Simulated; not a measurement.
**Si2HO+ (singlet): correlated methods under varied settings**

Aim: run Si2HO+ (singlet) at one geometry under a spread of methods and options, and see what each costs and gives.

Program: an electronic-structure code, Gaussian basis. Level of theory: the settings change from run to run. These are calculated values, not measurements.

22 further runs of the same task are left out: 7 that didn't finish, 15 set aside as unsound or not needed.

### 1 The system

The geometry is a PBE0/def2-TZVP stationary point (not a proven minimum) of the parent state, kept for this charge and spin.

4 atoms, charge 1, spin multiplicity 1.

Atoms are counted from 1 here; the program's logs count them from 0.

Bond lengths: Si1–O2 1.618 Å, O2–Si3 1.672 Å, Si3–H4 1.536 Å. Angles: Si1–O2–Si3 174.1°, O2–Si3–H4 95.2°.

### 2 MP2 on UHF/cc-pVDZ

File in.yaml:

```yaml
crystal:
  periodic: [false, false, false]
  atoms:
    - {symbol: Si, position_ang: [0.000000, 0.019217, 1.662780]}
    - {symbol: O, position_ang: [0.000000, 0.046850, 0.045269]}
    - {symbol: Si, position_ang: [0.000000, -0.096716, -1.620718]}
    - {symbol: H, position_ang: [0.000000, 1.415798, -1.890609]}
basis:
  gaussian: {orbitals: cc-pVDZ}
total_charge: 1
magnetization: {spin_polarized: true, initial_magnetization: 0}
correlation: {method: mp2, electrons: valence}
scf: {lower_state_search: light}
```

Command:

```console
$ dft run in.yaml --threads 1 --pin off --events-out ev --progress --plain --max-ram 2393MiB
```

The program printed:

```text
Functional definition: HF
  name "HF"
  cite "Fock, Z. Phys. 61, 126 (1930) doi:10.1007/BF01340294"
  parent pbe
  exchange = exact_x
  correlation = 0
540 factors; integrals over basis functions are off by at most 1.2e-3 eV
mean field evaluation 1: about -17761.8569 eV, gradient 4.6e1 eV
mean field evaluation 2: about -17761.8612 eV, gradient 4.6e1 eV
mean field evaluation 4: about -17770.2985 eV, gradient 2.7e0 eV
mean field evaluation 8: about -17770.3648 eV, gradient 4.0e-4 eV
mean field evaluation 16: about -17770.4114 eV, gradient 1.3e-2 eV
mean field evaluation 32: about -17770.1614 eV, gradient 1.7e0 eV
mean field evaluation 64: about -17770.3645 eV, gradient 1.7e-1 eV
mean field -17770.41141406 eV, -653.0505742491 hartree, gradient 1.5e-6 eV, S^2 0.273046; 7 other end points of the search recorded, 0 dependent functions left out
11 core orbitals not correlated: weight in the atoms' cores, before any rotation towards them, 1.000 or more for the frozen orbitals, at most 0.000 for the correlated occupied ones
reference -17770.41141406 eV, -653.0505742491 hartree; 7, 7 occupied and 37, 37 virtual orbitals, 540 factors
second order -8.52095468 eV of doubles, -0.00000000 eV of singles
Total energy: -17778.93236874 eV, -653.3637135581 hartree
```

It took 1.8 s on 1 thread of Arm Neoverse V1, shared host.

From the report: ⟨S²⟩ of the determinant 0.273 (pure singlet: 0.00).

### 3 BCCD(T)/cc-pVDZ

Edit in.yaml of step 2 so:

```diff
@@ -8,6 +8,6 @@
 basis:
-  gaussian: {orbitals: cc-pVDZ}
+  gaussian: {orbitals: cc-pVDZ, point_charges: [{charge: -1.00, position_ang: [3.024, 0.781, -0.942]}]}
 total_charge: 1
 magnetization: {spin_polarized: true, initial_magnetization: 0}
-correlation: {method: mp2, electrons: valence}
-scf: {lower_state_search: light}
+hamiltonian: {xc: {name: B3LYP}, pseudopotentials: {relativity: none}}
+correlation: {method: bccd_t, electrons: outside_noble_gas}
```

Launched as before.

The program printed, shortened:

```text
Functional definition: B3LYP
  name "B3LYP"
  cite "Stephens, Devlin, Chabalowski & Frisch, J. Phys. Chem. 98, 11623 (1994) doi:10.1021/j100096a001"
  cite "Becke, Phys. Rev. A 38, 3098 (1988) doi:10.1103/PhysRevA.38.3098"
  cite "Lee, Yang & Parr, Phys. Rev. B 37, 785 (1988) doi:10.1103/PhysRevB.37.785"
  cite "Vosko, Wilk & Nusair, Can. J. Phys. 58, 1200 (1980) doi:10.1139/p80-159"
[...]
540 factors; integrals over basis functions are off by at most 1.2e-3 eV
[...]
mean field -17815.52790577 eV, -654.7085747386 hartree, gradient 5.4e-6 eV, S^2 0.000000; 4 other end points of the search recorded, 0 dependent functions left out
11 core orbitals not correlated: weight in the atoms' cores, before any rotation towards them, 1.000 or more for the frozen orbitals, at most 0.000 for the correlated occupied ones
reference -17773.88760463 eV, -653.1783218965 hartree; 7, 7 occupied and 37, 37 virtual orbitals, 540 factors
second order -9.47237772 eV of doubles, -0.42834625 eV of singles
cycle   1  -9.44635816 eV  change    4.4e-1 eV  update   1.6e-1
[...]
cycle  13  -10.13983822 eV  change    6.1e-6 eV  update   8.7e-6
perturbative correction -0.37270034 eV, -0.0136964849 hartree
Total energy: -17784.40014320 eV, -653.5646505631 hartree
```

It took 6.5 s on 1 thread of Arm Neoverse V1, shared host.

From the report: ⟨S²⟩ of the determinant 0.000 (pure singlet: 0.00); correlation -10.5125 eV; largest double amplitude 0.08.

### 4 BCCD(T) on UHF/cc-pVDZ

File in.yaml:

```yaml
crystal:
  periodic: [false, false, false]
  atoms:
    - {symbol: Si, position_ang: [0.000000, 0.019217, 1.662780]}
    - {symbol: O, position_ang: [0.000000, 0.046850, 0.045269]}
    - {symbol: Si, position_ang: [0.000000, -0.096716, -1.620718]}
    - {symbol: H, position_ang: [0.000000, 1.415798, -1.890609]}
basis:
  gaussian: {orbitals: cc-pVDZ, fitting: {mean_field: def2-universal-jkfit}}
total_charge: 1
magnetization: {spin_polarized: true, initial_magnetization: 0}
correlation: {method: bccd_t, electrons: valence}
output: {forces: true}
```

Same command.

The program printed, shortened:

```text
Functional definition: HF
  name "HF"
  cite "Fock, Z. Phys. 61, 126 (1930) doi:10.1007/BF01340294"
  parent pbe
[...]
351 factors; integrals over basis functions are off by at most 3.9e-1 eV
[...]
mean field -17770.41072162 eV, -653.0505488025 hartree, gradient 2.6e-6 eV, S^2 0.272918; 8 other end points of the search recorded, 0 dependent functions left out
determinant -17770.41072162 eV, -653.0505488025 hartree, with singles and doubles -17779.89442963 eV, -653.3990686437 hartree
determinant -17768.54077027 eV, -652.9818293579 hartree, with singles and doubles -17777.93641462 eV, -653.3271129191 hartree
11 core orbitals not correlated: weight in the atoms' cores, before any rotation towards them, 1.000 or more for the frozen orbitals, at most 0.000 for the correlated occupied ones
reference -17770.41072162 eV, -653.0505488025 hartree; 7, 7 occupied and 37, 37 virtual orbitals, 351 factors
second order -8.51863419 eV of doubles, -0.00000000 eV of singles
cycle   1  -9.49861542 eV  change   -1.5e-2 eV  update   3.3e-2
[...]
cycle  17  -9.50077229 eV  change    5.4e-7 eV  update   4.3e-7
perturbative correction -0.35179647 eV, -0.0129282818 hartree
[...]
Total energy: -17780.26329038 eV, -653.4126240262 hartree
Atom 0 at     0.000000     0.019217     1.662780 Å, force    -0.000000    -0.010835    -0.383986 eV/Å
Atom 1 at     0.000000     0.046850     0.045269 Å, force    -0.000000     0.453464     4.020291 eV/Å
Atom 2 at     0.000000    -0.096716    -1.620718 Å, force    -0.000000    -0.288643    -3.787568 eV/Å
Atom 3 at     0.000000     1.415798    -1.890609 Å, force     0.000000    -0.153986     0.151263 eV/Å
Dipole moment:     0.000000     0.041189     0.857170 e Å
```

It took 14 s on 1 thread of Arm Neoverse V1, shared host.

From the report: ⟨S²⟩ of the determinant 0.273 (pure singlet: 0.00); correlation -9.8526 eV; largest double amplitude 0.08.

### 5 CCSD(T)/cc-pVDZ

File in.yaml:

```yaml
crystal:
  periodic: [false, false, false]
  atoms:
    - {symbol: Si, position_ang: [0.000000, 0.019217, 1.662780]}
    - {symbol: O, position_ang: [0.000000, 0.046850, 0.045269]}
    - {symbol: Si, position_ang: [0.000000, -0.096716, -1.620718]}
    - {symbol: H, position_ang: [0.000000, 1.415798, -1.890609]}
basis:
  gaussian: {orbitals: cc-pVDZ}
total_charge: 1
magnetization: {spin_polarized: false}
hamiltonian: {xc: {name: B3LYP}}
correlation: {method: ccsd_t, electrons: valence}
```

Launched as before.

The program printed, shortened:

```text
Functional definition: B3LYP
  name "B3LYP"
  cite "Stephens, Devlin, Chabalowski & Frisch, J. Phys. Chem. 98, 11623 (1994) doi:10.1021/j100096a001"
  cite "Becke, Phys. Rev. A 38, 3098 (1988) doi:10.1103/PhysRevA.38.3098"
  cite "Lee, Yang & Parr, Phys. Rev. B 37, 785 (1988) doi:10.1103/PhysRevB.37.785"
  cite "Vosko, Wilk & Nusair, Can. J. Phys. 58, 1200 (1980) doi:10.1139/p80-159"
[...]
540 factors; integrals over basis functions are off by at most 1.2e-3 eV
[...]
mean field -17811.27611532 eV, -654.5523243213 hartree, gradient 3.4e-6 eV, S^2 0.000000; 0 other end points of the search recorded, 0 dependent functions left out
11 core orbitals not correlated: weight in the atoms' cores, before any rotation towards them, 1.000 or more for the frozen orbitals, at most 0.000 for the correlated occupied ones
reference -17769.71473064 eV, -653.0249716056 hartree; 7, 7 occupied and 37, 37 virtual orbitals, 540 factors
second order -9.37784174 eV of doubles, -0.40164074 eV of singles
cycle   1  -9.42733845 eV  change    3.4e-1 eV  update   1.4e-1
[...]
cycle  12  -10.08556904 eV  change   -4.1e-6 eV  update   6.5e-6
perturbative correction -0.37273810 eV, -0.0136978726 hartree
Total energy: -17780.17303778 eV, -653.4093073043 hartree
```

Run time: 2.4 s. Hardware: 1 thread of Arm Neoverse V1, shared host.

From the report: correlation -10.4583 eV; T1 0.025; largest double amplitude 0.08. The orbitals are Kohn-Sham ones, so correlation energy and T1 don't compare with those on Hartree-Fock orbitals.

### 6 BCCD on RHF/6-31++G**

Edit in.yaml of step 5 so:

```diff
@@ -8,6 +8,7 @@
 basis:
-  gaussian: {orbitals: cc-pVDZ}
+  gaussian: {orbitals: "6-31++G**"}
 total_charge: 1
 magnetization: {spin_polarized: false}
-hamiltonian: {xc: {name: B3LYP}}
-correlation: {method: ccsd_t, electrons: valence}
+correlation: {method: bccd, electrons: valence}
+accuracy: high
+output: {forces: true}
```

Same command.

The program printed, shortened:

```text
Functional definition: HF
  name "HF"
  cite "Fock, Z. Phys. 61, 126 (1930) doi:10.1007/BF01340294"
  parent pbe
[...]
1253 factors; integrals over basis functions are off by at most 3.6e-9 eV
[...]
mean field -17769.73880864 eV, -653.0258564560 hartree, gradient 2.6e-8 eV, S^2 0.000000; 1 other end points of the search recorded, 0 dependent functions left out; unrestricted orbitals would lower it
11 core orbitals not correlated: weight in the atoms' cores, before any rotation towards them, 1.000 or more for the frozen orbitals, at most 0.000 for the correlated occupied ones
reference -17769.73880864 eV, -653.0258564560 hartree; 7, 7 occupied and 53, 53 virtual orbitals, 1253 factors
second order -8.64595652 eV of doubles, -0.00000000 eV of singles
cycle   1  -8.89904015 eV  change   -2.5e-1 eV  update   1.2e-1
[...]
cycle  24  -9.42481975 eV  change  -9.7e-10 eV  update   1.0e-9
[...]
Total energy: -17779.16362839 eV, -653.3722121934 hartree
Atom 0 at     0.000000     0.019217     1.662780 Å, force    -0.000000     0.049099    -1.804364 eV/Å
Atom 1 at     0.000000     0.046850     0.045269 Å, force     0.000000     0.324639     4.558761 eV/Å
Atom 2 at     0.000000    -0.096716    -1.620718 Å, force    -0.000000     0.067201    -3.002839 eV/Å
Atom 3 at     0.000000     1.415798    -1.890609 Å, force     0.000000    -0.440940     0.248441 eV/Å
Dipole moment:    -0.000000     0.030128     0.962697 e Å
```

It took 17 s on 1 thread of Arm Neoverse V1, shared host; peak memory 0.4 GiB.

From the report: correlation -9.4248 eV; largest double amplitude 0.08.

### 7 CCSD/6-31G

Edit in.yaml of step 6 so:

```diff
@@ -8,7 +8,7 @@
 basis:
-  gaussian: {orbitals: "6-31++G**"}
+  gaussian: {orbitals: 6-31G}
 total_charge: 1
-magnetization: {spin_polarized: false}
-correlation: {method: bccd, electrons: valence}
-accuracy: high
-output: {forces: true}
+magnetization: {spin_polarized: true, initial_magnetization: 0}
+hamiltonian: {xc: {name: B3LYP}}
+correlation: {method: ccsd, electrons: valence}
+scf: {lower_state_search: full}
```

Launched as before.

The program printed, shortened:

```text
Functional definition: B3LYP
  name "B3LYP"
  cite "Stephens, Devlin, Chabalowski & Frisch, J. Phys. Chem. 98, 11623 (1994) doi:10.1021/j100096a001"
  cite "Becke, Phys. Rev. A 38, 3098 (1988) doi:10.1103/PhysRevA.38.3098"
  cite "Lee, Yang & Parr, Phys. Rev. B 37, 785 (1988) doi:10.1103/PhysRevB.37.785"
  cite "Vosko, Wilk & Nusair, Can. J. Phys. 58, 1200 (1980) doi:10.1139/p80-159"
[...]
387 factors; integrals over basis functions are off by at most 2.1e-4 eV
[...]
mean field -17808.60657313 eV, -654.4542204555 hartree, gradient 3.5e-6 eV, S^2 0.000000; 4 other end points of the search recorded, 0 dependent functions left out
11 core orbitals not correlated: weight in the atoms' cores, before any rotation towards them, 1.000 or more for the frozen orbitals, at most 0.000 for the correlated occupied ones
reference -17766.87386382 eV, -652.9205716756 hartree; 7, 7 occupied and 19, 19 virtual orbitals, 387 factors
second order -6.17600485 eV of doubles, -0.43705174 eV of singles
cycle   1  -6.00613984 eV  change    5.9e-1 eV  update   1.5e-1
[...]
cycle  11  -6.61273091 eV  change   -1.5e-5 eV  update   1.3e-5
Total energy: -17773.48659472 eV, -653.1635850542 hartree
```

Run time: 3.3 s. Hardware: 1 thread of Arm Neoverse V1, shared host.

From the report: ⟨S²⟩ of the determinant 0.000 (pure singlet: 0.00); correlation -6.6127 eV; T1 0.027; largest double amplitude 0.07. The orbitals are Kohn-Sham ones, so correlation energy and T1 don't compare with those on Hartree-Fock orbitals.

### 8 HF/6-31++G**

File in.yaml:

```yaml
crystal:
  periodic: [false, false, false]
  atoms:
    - {symbol: Si, position_ang: [0.000000, 0.019217, 1.662780]}
    - {symbol: O, position_ang: [0.000000, 0.046850, 0.045269]}
    - {symbol: Si, position_ang: [0.000000, -0.096716, -1.620718]}
    - {symbol: H, position_ang: [0.000000, 1.415798, -1.890609]}
basis:
  gaussian: {orbitals: "6-31++G**"}
total_charge: 1
magnetization: {spin_polarized: false}
hamiltonian: {xc: hf}
output: {forces: true, orbitals: {seedname: orbitals}}
```

The command is unchanged.

The program printed, shortened:

```text
Functional definition: HF
  name "HF"
  cite "Fock, Z. Phys. 61, 126 (1930) doi:10.1007/BF01340294"
  parent pbe
[...]
603 factors; integrals over basis functions are off by at most 1.8e-3 eV
[...]
mean field -17769.73874091 eV, -653.0258539668 hartree, gradient 1.3e-5 eV, S^2 0.000000; 0 other end points of the search recorded, 0 dependent functions left out
[...]
reference -17769.73874091 eV, -653.0258539668 hartree; 18, 18 occupied and 53, 53 virtual orbitals, 603 factors
Total energy: -17769.73874091 eV, -653.0258539668 hartree
Atom 0 at     0.000000     0.019217     1.662780 Å, force    -0.000000     0.089530    -2.880517 eV/Å
Atom 1 at     0.000000     0.046850     0.045269 Å, force     0.000000     0.141428     5.069468 eV/Å
Atom 2 at     0.000000    -0.096716    -1.620718 Å, force     0.000000     0.339681    -2.380515 eV/Å
Atom 3 at     0.000000     1.415798    -1.890609 Å, force     0.000000    -0.570639     0.191564 eV/Å
Dipole moment:     0.000000     0.073917     1.083419 e Å
```

Run time: 0.78 s. Hardware: 1 thread of Arm Neoverse V1, shared host.

### 9 CASSCF(2,2)/STO-3G

Edit in.yaml of step 8 so:

```diff
@@ -8,6 +8,6 @@
 basis:
-  gaussian: {orbitals: "6-31++G**"}
+  gaussian: {orbitals: STO-3G}
 total_charge: 1
-magnetization: {spin_polarized: false}
-hamiltonian: {xc: hf}
-output: {forces: true, orbitals: {seedname: orbitals}}
+correlation: {active_space: {window: {electrons: 2, orbitals: 2}, states: [{multiplicity: 1, weights: [1, 0.5]}], root: 1}}
+accuracy: high
+output: {forces: true}
```

The command is unchanged.

The program printed, shortened:

```text
Functional definition: HF
  name "HF"
  cite "Fock, Z. Phys. 61, 126 (1930) doi:10.1007/BF01340294"
  parent pbe
[...]
424 factors; integrals over basis functions are off by at most 2.1e-8 eV
[...]
mean field -17563.92671498 eV, -645.4624015186 hartree, gradient 8.7e-9 eV, S^2 0.000000; 0 other end points of the search recorded, 0 dependent functions left out
reference -17563.92671498 eV, -645.4624015186 hartree; 18, 18 occupied and 6, 6 virtual orbitals, 424 factors
state -17564.00745321 eV, -645.4653685937 hartree
state -17560.14427040 eV, -645.3233992439 hartree
[...]
Total energy: -17560.14427040 eV, -645.3233992439 hartree
Atom 0 at     0.000000     0.019217     1.662780 Å, force     0.000000     0.049445    -3.996472 eV/Å
Atom 1 at     0.000000     0.046850     0.045269 Å, force    -0.000000    -0.878047     2.545977 eV/Å
Atom 2 at     0.000000    -0.096716    -1.620718 Å, force     0.000000     2.150588     2.009738 eV/Å
Atom 3 at     0.000000     1.415798    -1.890609 Å, force    -0.000000    -1.321986    -0.559243 eV/Å
Dipole moment:    -0.000000    -0.044176     0.209946 e Å
```

It took 0.51 s on 1 thread of Arm Neoverse V1, shared host.

From the report: 4 determinants; active occupations (of the averaged states) 1.65, 0.35.

### 10 CISD/cc-pVDZ

File in.yaml:

```yaml
crystal:
  periodic: [false, false, false]
  atoms:
    - {symbol: Si, position_ang: [0.000000, 0.019217, 1.662780]}
    - {symbol: O, position_ang: [0.000000, 0.046850, 0.045269]}
    - {symbol: Si, position_ang: [0.000000, -0.096716, -1.620718]}
    - {symbol: H, position_ang: [0.000000, 1.415798, -1.890609]}
basis:
  gaussian: {orbitals: cc-pVDZ, point_charges: [{charge: 0.50, position_ang: [2.965, 0.021, -0.703]}]}
total_charge: 1
correlation: {active_space: {ras: {orbitals: [7, 0, 37], electrons: 14, max_holes: 2, max_particles: 2}, fixed_orbitals: true}}
```

Same command.

The program printed:

```text
Functional definition: HF
  name "HF"
  cite "Fock, Z. Phys. 61, 126 (1930) doi:10.1007/BF01340294"
  parent pbe
  exchange = exact_x
  correlation = 0
540 factors; integrals over basis functions are off by at most 1.2e-3 eV
mean field evaluation 1: about -17759.6707 eV, gradient 6.6e1 eV
mean field evaluation 2: about -17759.6751 eV, gradient 6.6e1 eV
mean field evaluation 4: about -17768.2763 eV, gradient 3.8e0 eV
mean field evaluation 8: about -17768.3408 eV, gradient 3.2e-4 eV
mean field -17768.34082923 eV, -652.9744816601 hartree, gradient 7.4e-7 eV, S^2 0.000000; 0 other end points of the search recorded, 0 dependent functions left out
reference -17768.34082923 eV, -652.9744816601 hartree; 18, 18 occupied and 37, 37 virtual orbitals, 540 factors
state -17776.83499589 eV, -653.2866365274 hartree
Total energy: -17776.83499589 eV, -653.2866365274 hartree
```

Run time: 1.9 s. Hardware: 1 thread of Arm Neoverse V1, shared host.

From the report: 95,572 determinants.

### 11 The runs in one table

Where basis and cores are those of an earlier RCCSDT(Q)/cc-pVDZ run (-17780.3196 eV), and the state is the same kind, the miss against it is given.

```
                                                     level         correlated  functions  energy (eV)  from RCCSDT(Q) (meV)    time
                                        MP2 on UHF/cc-pVDZ            valence         55  -17778.9324                1387.2   1.8 s
BCCD(T)/cc-pVDZ (beside a point charge, on B3LYP orbitals)  outside noble gas         55  -17784.4001                         6.5 s
                                    BCCD(T) on UHF/cc-pVDZ            valence         55  -17780.2633                  56.3    14 s
                       CCSD(T)/cc-pVDZ (on B3LYP orbitals)            valence         55  -17780.1730                 146.6   2.4 s
                                     BCCD on RHF/6-31++G**            valence         71  -17779.1636                          17 s
                            CCSD/6-31G (on B3LYP orbitals)            valence         37  -17773.4866                         3.3 s
                                              HF/6-31++G**                            71  -17769.7387                        0.78 s
         CASSCF(2,2)/STO-3G (excited root 1 of an average)                            24  -17560.1443                        0.51 s
                      CISD/cc-pVDZ (beside a point charge)  outside noble gas         55  -17776.8350                         1.9 s
```

### 12 Results

| quantity | value |
| --- | --- |
| runs | 9 |
| quickest | CASSCF(2,2)/STO-3G (excited root 1 of an average), 0.51 s |
| slowest | BCCD on RHF/6-31++G**, 17 s |

In words: Total energies in different bases, with other cores or another treatment of relativity can't be set against each other. BCCD on RHF/6-31++G** took 32 times as long as CASSCF(2,2)/STO-3G (excited root 1 of an average); the jobs differ in more than the method. Among the correlated runs with a miss given, it spans +56 to +1387 meV. Cores frozen from Kohn-Sham orbitals shift the total energy.
